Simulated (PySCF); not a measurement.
PySCF input file for O2, SMILES O=O (connectivity only; charge and spin as stated), charge -1, multiplicity 2, CAM-B3LYP/def2-TZVPD. Geometry optimised at PBE-D3(BJ)/def2-TZVPD.

```python
import numpy as np
from pyscf import gto, scf, dft, lo
from pyscf.data import radii
from pyscf.prop.polarizability import uks as pol

mol = gto.M(
    atom='''
    O     0.00000000    0.00000000   -0.67607544
    O     0.00000000    0.00000000    0.67607544
    ''',
    basis='def2-TZVPD',
    charge=-1,
    spin=1,
    max_memory=1600,
    verbose=4,
)
mf = dft.UKS(mol, xc='cam-b3lyp').density_fit(auxbasis='def2-universal-jkfit')
mf.grids.level = 3
mf.conv_tol = 1e-10
mf.max_cycle = 100
mf.kernel()
fine, coarse = mf.grids, dft.Grids(mol).set(level=1).build(with_non0tab=True)
for _ in range(3):  # follow internal instabilities
    mf.grids = coarse
    mo, _, stable, _ = mf.stability(return_status=True, nroots=4)
    mf.grids = fine
    if stable:
        break
    mf.kernel(mf.make_rdm1(mo, mf.mo_occ))
mf.analyze()

dm = mf.make_rdm1()
dma, dmb = (dm[0], dm[1]) if dm.ndim == 3 else (dm / 2, dm / 2)
S, Zs, sl = mol.intor('int1e_ovlp'), mol.atom_charges(), mol.aoslice_by_atom()[:, 2:]
def atom_sum(d, blocks=sl):
    return np.array([d[p0:p1].sum() for p0, p1 in blocks])
pop = {'Mulliken': (atom_sum(np.diag(dma @ S)), atom_sum(np.diag(dmb @ S)))}
for name, c in (('lowdin', lo.orth_ao(mol, 'lowdin', pre_orth_ao=None)), ('meta_lowdin', lo.orth_ao(mol, 'meta_lowdin'))):
    c = S @ c
    pop[name] = (atom_sum(np.diag(c.T @ dma @ c)), atom_sum(np.diag(c.T @ dmb @ c)))

for name, (a, b) in pop.items():
    print(name, 'charges', (Zs - a - b).round(4), 'spin', (a - b).round(4))
PS, RS = (dma + dmb) @ S, (dma - dmb) @ S
mayer = np.array([[(PS[a:b, c:d] * PS[c:d, a:b].T + RS[a:b, c:d] * RS[c:d, a:b].T).sum() for c, d in sl] for a, b in sl])
c = S @ lo.orth_ao(mol, 'lowdin', pre_orth_ao=None)
wa, wb = c.T @ dma @ c, c.T @ dmb @ c
wiberg = np.array([[2 * (wa[a:b, e:f]**2 + wb[a:b, e:f]**2).sum() for e, f in sl] for a, b in sl])
for i in range(mol.natm):
    for j in range(i):
        if max(mayer[i, j], wiberg[i, j]) > 0.1:
            print(f'bond order {mol.atom_symbol(j)}{j + 1}-{mol.atom_symbol(i)}{i + 1}: Mayer {mayer[i, j]:.3f}, Wiberg (Lowdin) {wiberg[i, j]:.3f}')
# multipoles about the centre of nuclear charge
Zn = np.array([gto.charge(mol.atom_pure_symbol(i)) for i in range(mol.natm)])
O = Zn @ mol.atom_coords() / Zn.sum()
R = mol.atom_coords() - O
with mol.with_common_orig(O):
    r, rr = mol.intor('int1e_r'), mol.intor('int1e_rr').reshape(3, 3, mol.nao, mol.nao)
dip = (Zs @ R - np.einsum('xij,ij->x', r, dma + dmb)) * 2.541746473
q2 = np.einsum('a,ax,ay->xy', Zs, R, R) - np.einsum('xyij,ij->xy', rr, dma + dmb)
quad = (1.5 * q2 - 0.5 * np.trace(q2) * np.eye(3)) * 1.3450342
print('dipole / D', dip.round(4), 'traceless quadrupole (Buckingham) / D A', quad.round(4))
# charges fitted to the electrostatic potential on shells of 1.4 to 2.0 van der Waals radii
rv = radii.VDW[Zn]
leb = dft.LebedevGrid.MakeAngularGrid(50)[:, :3]
pts = np.vstack([p for s in (1.4, 1.6, 1.8, 2.0) for i in range(mol.natm) for p in [mol.atom_coord(i) + s * rv[i] * leb]
                 for p in [p[(np.linalg.norm(p[:, None] - mol.atom_coords(), axis=2) >= s * rv - 1e-6).all(1)]]])
A = 1 / np.linalg.norm(pts[:, None] - mol.atom_coords(), axis=2)
V = A @ Zs - np.hstack([np.einsum('gij,ij->g', mol.intor('int1e_grids', grids=p), dma + dmb) for p in np.array_split(pts, 40)])
n = mol.natm
esp = np.linalg.solve(np.block([[A.T @ A, np.ones((n, 1))], [np.ones((1, n)), np.zeros((1, 1))]]), np.r_[A.T @ V, mol.charge])[:n]
print('ESP charges', esp.round(4))
p = pol.Polarizability(mf)
p.max_cycle_cphf = 60
try:
    alpha = p.polarizability()
except RuntimeError as err:
    print('polarisability failed:', err)
```

Log of the run:

```
PySCF version 2.14.0

[INPUT] verbose = 4
[INPUT] num. atoms = 2
[INPUT] num. electrons = 17
[INPUT] charge = -1
[INPUT] spin (= nelec alpha-beta = 2S) = 1
[INPUT] symmetry False subgroup None
[INPUT] Mole.unit = angstrom
[INPUT] Symbol           X                Y                Z      unit          X                Y                Z       unit  Magmom
[INPUT]  1 O      0.000000000000   0.000000000000  -0.676075440000 AA    0.000000000000   0.000000000000  -1.277597421145 Bohr   0.0
[INPUT]  2 O      0.000000000000   0.000000000000   0.676075440000 AA    0.000000000000   0.000000000000   1.277597421145 Bohr   0.0

nuclear repulsion = 25.0470136135104
number of shells = 28
number of NR pGTOs = 110
number of NR cGTOs = 80
basis = def2-TZVPD
ecp = {}


******** <class 'pyscf.df.df_jk.DFUKS'> ********
method = DFUKS
initial guess = minao
damping factor = 0
level_shift factor = 0
DIIS = <class 'pyscf.scf.diis.CDIIS'>
diis_start_cycle = 1
diis_space = 8
diis_damp = 0
SCF conv_tol = 1e-10
SCF conv_tol_grad = None
SCF max_cycles = 100
direct_scf = False
number electrons alpha = 9  beta = 8
XC library pyscf.dft.libxc version 7.1.2
    S. Lehtola, C. Steigemann, M. J. T. Oliveira, and M. A. L. Marques,  SoftwareX 7, 1–5 (2018)
XC functionals = cam-b3lyp
    T. Yanai, D. P. Tew, and N. C. Handy,  Chem. Phys. Lett. 393, 51 (2004)
radial grids:
    Treutler-Ahlrichs [JCP 102, 346 (1995); DOI:10.1063/1.469408] (M4) radial grids

becke partition: Becke, JCP 88, 2547 (1988); DOI:10.1063/1.454033
pruning grids: <function nwchem_prune>
grids dens level: 3
symmetrized grids: False
atomic radii adjust function: <function treutler_atomic_radii_adjust>
small_rho_cutoff = 0
Set gradient conv threshold to 1e-05
tot grids = 28168
******** <class 'pyscf.df.df.DF'> ********
auxbasis = def2-universal-jkfit
Create RSH-DF object <pyscf.df.df.DF object> for omega=0.33
******** <class 'pyscf.df.df.DF'> ********
auxbasis = auxmol.basis = def2-universal-jkfit
init E= -150.166094471004
  alpha nocc = 9  HOMO = -0.281661044207142  LUMO = 0.0110946192551253

WARN: beta  nocc = 8  HOMO -0.281661044207221 >= LUMO -0.281661044207143


WARN: HOMO -0.281661044207142 >= LUMO -0.281661044207143

cycle= 1 E= -150.297780225108  delta_E= -0.132  |g|= 0.363  |ddm|= 0.892
  alpha nocc = 9  HOMO = 0.120741142554773  LUMO = 0.280385235585828
  beta  nocc = 8  HOMO = 0.133432426410828  LUMO = 0.220116080498421
  HOMO = 0.133432426411  LUMO = 0.220116080498  gap/eV = 2.35878
cycle= 2 E= -150.296768470315  delta_E= 0.00101  |g|= 0.43  |ddm|= 0.861
  alpha nocc = 9  HOMO = -0.000223731032835725  LUMO = 0.23261578746709
  beta  nocc = 8  HOMO = 0.0146792608016781  LUMO = 0.212981763577884
  HOMO = 0.0146792608017  LUMO = 0.212981763578  gap/eV = 5.39609
cycle= 3 E= -150.362987896324  delta_E= -0.0662  |g|= 0.0316  |ddm|= 0.429
  alpha nocc = 9  HOMO = -0.00186433915637311  LUMO = 0.233995853244886
  beta  nocc = 8  HOMO = 0.0134092811868811  LUMO = 0.211904399087763
  HOMO = 0.0134092811869  LUMO = 0.211904399088  gap/eV = 5.40133
cycle= 4 E= -150.363332674628  delta_E= -0.000345  |g|= 0.0104  |ddm|= 0.0313
  alpha nocc = 9  HOMO = -0.00708195269102827  LUMO = 0.231475412267342
  beta  nocc = 8  HOMO = 0.0089780501864638  LUMO = 0.211462669546501
  HOMO = 0.00897805018646  LUMO = 0.211462669547  gap/eV = 5.50989
cycle= 5 E= -150.363395247253  delta_E= -6.26e-05  |g|= 0.00154  |ddm|= 0.0122
  alpha nocc = 9  HOMO = -0.00744829215690674  LUMO = 0.231485683808886
  beta  nocc = 8  HOMO = 0.00916014934010434  LUMO = 0.21145484979813
  HOMO = 0.0091601493401  LUMO = 0.211454849798  gap/eV = 5.50472
cycle= 6 E= -150.363399059414  delta_E= -3.81e-06  |g|= 0.000425  |ddm|= 0.00546
  alpha nocc = 9  HOMO = -0.00740835061507391  LUMO = 0.231663964782613
  beta  nocc = 8  HOMO = 0.0094282543963331  LUMO = 0.211497970978872
  HOMO = 0.00942825439633  LUMO = 0.211497970979  gap/eV = 5.49860
cycle= 7 E= -150.363399374576  delta_E= -3.15e-07  |g|= 8.24e-05  |ddm|= 0.00211
  alpha nocc = 9  HOMO = -0.00745575222050178  LUMO = 0.231656493846292
  beta  nocc = 8  HOMO = 0.00944463699246256  LUMO = 0.211507170387503
  HOMO = 0.00944463699246  LUMO = 0.211507170388  gap/eV = 5.49840
cycle= 8 E= -150.363399387691  delta_E= -1.31e-08  |g|= 1.43e-05  |ddm|= 0.000518
  alpha nocc = 9  HOMO = -0.00746069202396322  LUMO = 0.231657449370596
  beta  nocc = 8  HOMO = 0.00945209224457955  LUMO = 0.211508310045573
  HOMO = 0.00945209224458  LUMO = 0.211508310046  gap/eV = 5.49823
cycle= 9 E= -150.363399388208  delta_E= -5.18e-10  |g|= 2.97e-06  |ddm|= 0.000115
  alpha nocc = 9  HOMO = -0.00746275917705881  LUMO = 0.231656396991034
  beta  nocc = 8  HOMO = 0.00945190829930453  LUMO = 0.211508133835026
  HOMO = 0.0094519082993  LUMO = 0.211508133835  gap/eV = 5.49823
cycle= 10 E= -150.363399388223  delta_E= -1.47e-11  |g|= 2.2e-07  |ddm|= 2.05e-05
  alpha nocc = 9  HOMO = -0.00746282024683108  LUMO = 0.23165633830887
  beta  nocc = 8  HOMO = 0.00945187428019523  LUMO = 0.211508107986821
[...]
MO #71  energy= 6.77627730046092   | 6.82840027735478   occ= 0 | 0
MO #72  energy= 6.7860014041076    | 6.82941624507063   occ= 0 | 0
MO #73  energy= 6.81945520863625   | 6.83820078217014   occ= 0 | 0
MO #74  energy= 6.87932652756416   | 6.90097256635716   occ= 0 | 0
MO #75  energy= 7.3507872223782    | 7.38734628955458   occ= 0 | 0
MO #76  energy= 7.38121871848105   | 7.39007241960469   occ= 0 | 0
MO #77  energy= 7.55343897484923   | 7.5723180316001    occ= 0 | 0
MO #78  energy= 8.69990514097384   | 8.71247480126042   occ= 0 | 0
MO #79  energy= 43.5509243202005   | 43.566219524037    occ= 0 | 0
MO #80  energy= 44.3515979450201   | 44.3667409202759   occ= 0 | 0

To work with the spin densities directly, `use mulliken_meta_spin()` only printing them here.

 ** Mulliken spin pop alpha/beta on meta-lowdin orthogonal AOs **
 ** Mulliken Spin Density (per AO)  **
spin_pop of  0 O 1s       -0.00000
spin_pop of  0 O 2s        0.00669
spin_pop of  0 O 3s       -0.00089
spin_pop of  0 O 4s       -0.00033
spin_pop of  0 O 5s       -0.00018
spin_pop of  0 O 6s       -0.00006
spin_pop of  0 O 2px       0.23658
spin_pop of  0 O 2py       0.26552
spin_pop of  0 O 2pz      -0.00528
spin_pop of  0 O 3px      -0.00116
spin_pop of  0 O 3py      -0.00102
spin_pop of  0 O 3pz       0.00004
spin_pop of  0 O 4px      -0.00017
spin_pop of  0 O 4py      -0.00017
spin_pop of  0 O 4pz      -0.00001
spin_pop of  0 O 5px       0.00004
spin_pop of  0 O 5py       0.00004
spin_pop of  0 O 5pz      -0.00005
spin_pop of  0 O 3dxy      0.00007
spin_pop of  0 O 3dyz     -0.00027
spin_pop of  0 O 3dz^2     0.00003
spin_pop of  0 O 3dxz     -0.00027
spin_pop of  0 O 3dx2-y2    0.00000
spin_pop of  0 O 4dxy     -0.00000
spin_pop of  0 O 4dyz      0.00018
spin_pop of  0 O 4dz^2     0.00002
spin_pop of  0 O 4dxz      0.00009
spin_pop of  0 O 4dx2-y2   -0.00000
spin_pop of  0 O 5dxy     -0.00000
spin_pop of  0 O 5dyz      0.00039
spin_pop of  0 O 5dz^2    -0.00001
spin_pop of  0 O 5dxz      0.00024
spin_pop of  0 O 5dx2-y2   -0.00000
spin_pop of  0 O 4f-3      0.00001
spin_pop of  0 O 4f-2      0.00000
spin_pop of  0 O 4f-1     -0.00002
spin_pop of  0 O 4f+0     -0.00004
spin_pop of  0 O 4f+1     -0.00002
spin_pop of  0 O 4f+2      0.00000
spin_pop of  0 O 4f+3      0.00001
spin_pop of  1 O 1s       -0.00000
spin_pop of  1 O 2s        0.00669
spin_pop of  1 O 3s       -0.00089
spin_pop of  1 O 4s       -0.00033
spin_pop of  1 O 5s       -0.00018
spin_pop of  1 O 6s       -0.00006
spin_pop of  1 O 2px       0.23658
spin_pop of  1 O 2py       0.26552
spin_pop of  1 O 2pz      -0.00528
spin_pop of  1 O 3px      -0.00116
spin_pop of  1 O 3py      -0.00102
spin_pop of  1 O 3pz       0.00004
spin_pop of  1 O 4px      -0.00017
spin_pop of  1 O 4py      -0.00017
spin_pop of  1 O 4pz      -0.00001
spin_pop of  1 O 5px       0.00004
spin_pop of  1 O 5py       0.00004
spin_pop of  1 O 5pz      -0.00005
spin_pop of  1 O 3dxy      0.00007
spin_pop of  1 O 3dyz     -0.00027
spin_pop of  1 O 3dz^2     0.00003
spin_pop of  1 O 3dxz     -0.00027
spin_pop of  1 O 3dx2-y2    0.00000
spin_pop of  1 O 4dxy     -0.00000
spin_pop of  1 O 4dyz      0.00018
spin_pop of  1 O 4dz^2     0.00002
spin_pop of  1 O 4dxz      0.00009
spin_pop of  1 O 4dx2-y2   -0.00000
spin_pop of  1 O 5dxy     -0.00000
spin_pop of  1 O 5dyz      0.00039
spin_pop of  1 O 5dz^2    -0.00001
spin_pop of  1 O 5dxz      0.00024
spin_pop of  1 O 5dx2-y2   -0.00000
spin_pop of  1 O 4f-3      0.00001
spin_pop of  1 O 4f-2      0.00000
spin_pop of  1 O 4f-1     -0.00002
spin_pop of  1 O 4f+0     -0.00004
spin_pop of  1 O 4f+1     -0.00002
spin_pop of  1 O 4f+2      0.00000
spin_pop of  1 O 4f+3      0.00001
 ** Mulliken Spin Density (per atom)  **
spin density of  0 O =      0.50000
spin density of  1 O =      0.50000
 ** Mulliken pop alpha/beta on meta-lowdin orthogonal AOs **
 ** Mulliken pop       alpha | beta **
pop of  0 O 1s        0.99997 | 0.99998
pop of  0 O 2s        0.92934 | 0.92265
pop of  0 O 3s        0.00845 | 0.00934
pop of  0 O 4s        0.00161 | 0.00194
pop of  0 O 5s        0.00047 | 0.00064
pop of  0 O 6s        0.00010 | 0.00016
pop of  0 O 2px       0.99016 | 0.75358
pop of  0 O 2py       0.99050 | 0.72498
pop of  0 O 2pz       0.55617 | 0.56145
pop of  0 O 3px       0.00446 | 0.00561
pop of  0 O 3py       0.00429 | 0.00531
pop of  0 O 3pz       0.00128 | 0.00124
pop of  0 O 4px       0.00029 | 0.00046
pop of  0 O 4py       0.00028 | 0.00044
pop of  0 O 4pz       0.00011 | 0.00012
pop of  0 O 5px       0.00004 | 0.00000
pop of  0 O 5py       0.00004 | 0.00000
pop of  0 O 5pz       0.00014 | 0.00019
pop of  0 O 3dxy      0.00009 | 0.00002
pop of  0 O 3dyz      0.00112 | 0.00139
pop of  0 O 3dz^2     0.00194 | 0.00191
pop of  0 O 3dxz      0.00114 | 0.00141
pop of  0 O 3dx2-y2    0.00000 | 0.00000
pop of  0 O 4dxy      0.00000 | 0.00000
pop of  0 O 4dyz      0.00138 | 0.00120
pop of  0 O 4dz^2     0.00010 | 0.00009
pop of  0 O 4dxz      0.00143 | 0.00133
pop of  0 O 4dx2-y2    0.00000 | 0.00000
pop of  0 O 5dxy      0.00000 | 0.00000
pop of  0 O 5dyz      0.00235 | 0.00195
pop of  0 O 5dz^2     0.00004 | 0.00005
pop of  0 O 5dxz      0.00243 | 0.00219
pop of  0 O 5dx2-y2    0.00000 | 0.00000
pop of  0 O 4f-3      0.00001 | 0.00000
pop of  0 O 4f-2      0.00000 | 0.00000
pop of  0 O 4f-1      0.00004 | 0.00006
pop of  0 O 4f+0      0.00018 | 0.00023
pop of  0 O 4f+1      0.00004 | 0.00006
pop of  0 O 4f+2      0.00000 | 0.00000
pop of  0 O 4f+3      0.00001 | 0.00000
pop of  1 O 1s        0.99997 | 0.99998
pop of  1 O 2s        0.92934 | 0.92265
pop of  1 O 3s        0.00845 | 0.00934
pop of  1 O 4s        0.00161 | 0.00194
pop of  1 O 5s        0.00047 | 0.00064
pop of  1 O 6s        0.00010 | 0.00016
pop of  1 O 2px       0.99016 | 0.75358
pop of  1 O 2py       0.99050 | 0.72498
pop of  1 O 2pz       0.55617 | 0.56145
pop of  1 O 3px       0.00446 | 0.00561
pop of  1 O 3py       0.00429 | 0.00531
pop of  1 O 3pz       0.00128 | 0.00124
pop of  1 O 4px       0.00029 | 0.00046
pop of  1 O 4py       0.00028 | 0.00044
pop of  1 O 4pz       0.00011 | 0.00012
pop of  1 O 5px       0.00004 | 0.00000
pop of  1 O 5py       0.00004 | 0.00000
pop of  1 O 5pz       0.00014 | 0.00019
pop of  1 O 3dxy      0.00009 | 0.00002
pop of  1 O 3dyz      0.00112 | 0.00139
pop of  1 O 3dz^2     0.00194 | 0.00191
pop of  1 O 3dxz      0.00114 | 0.00141
pop of  1 O 3dx2-y2    0.00000 | 0.00000
pop of  1 O 4dxy      0.00000 | 0.00000
pop of  1 O 4dyz      0.00138 | 0.00120
pop of  1 O 4dz^2     0.00010 | 0.00009
pop of  1 O 4dxz      0.00143 | 0.00133
pop of  1 O 4dx2-y2    0.00000 | 0.00000
pop of  1 O 5dxy      0.00000 | 0.00000
pop of  1 O 5dyz      0.00235 | 0.00195
pop of  1 O 5dz^2     0.00004 | 0.00005
pop of  1 O 5dxz      0.00243 | 0.00219
pop of  1 O 5dx2-y2    0.00000 | 0.00000
pop of  1 O 4f-3      0.00001 | 0.00000
pop of  1 O 4f-2      0.00000 | 0.00000
pop of  1 O 4f-1      0.00004 | 0.00006
pop of  1 O 4f+0      0.00018 | 0.00023
pop of  1 O 4f+1      0.00004 | 0.00006
pop of  1 O 4f+2      0.00000 | 0.00000
pop of  1 O 4f+3      0.00001 | 0.00000
In total             9.00000 | 8.00000
 [note: PySCF takes these on meta-Lowdin orbitals]
 ** Mulliken atomic charges   ( Nelec_alpha | Nelec_beta ) **
charge of  0O =     -0.50000  (     4.50000      4.00000 )
charge of  1O =     -0.50000  (     4.50000      4.00000 )

WARN: System has nonzero charge -1; the dipole moment is origin-dependent.
Location of origin: [0. 0. 0.]

Dipole moment(X, Y, Z, Debye):  0.00000, -0.00000, -0.00000
Mulliken charges [-0.5 -0.5] spin [0.5 0.5]
lowdin charges [-0.5 -0.5] spin [0.5 0.5]
meta_lowdin charges [-0.5 -0.5] spin [0.5 0.5]
bond order O1-O2: Mayer 1.045, Wiberg (Lowdin) 3.285
dipole / D [ 0. -0. -0.] traceless quadrupole (Buckingham) / D A [[ 1.4485  1.1423 -0.    ]
 [ 1.1423  1.5827  0.    ]
 [-0.      0.     -3.0313]]
ESP charges [-0.5 -0.5]
Isotropic polarizability 23.3185690718
Polarizability anisotropy 13.0228574316
```

The run converged. Superoxide has a ²Π ground state, and the single determinant puts the unpaired electron in one of the two π* orbitals, at an arbitrary angle about the bond. The density is therefore not cylindrical, which gives the quadrupole its xy element. The printed polarisability anisotropy uses only the diagonal elements and leaves out α_xy = −2.73 bohr³, so it depends on that angle and is too low here; the isotropic value is unaffected. The Wiberg index of 3.285 is inflated by Löwdin orthogonalisation of this large, diffuse basis and does not indicate a triple bond.

Cost: very roughly 19 core-seconds.
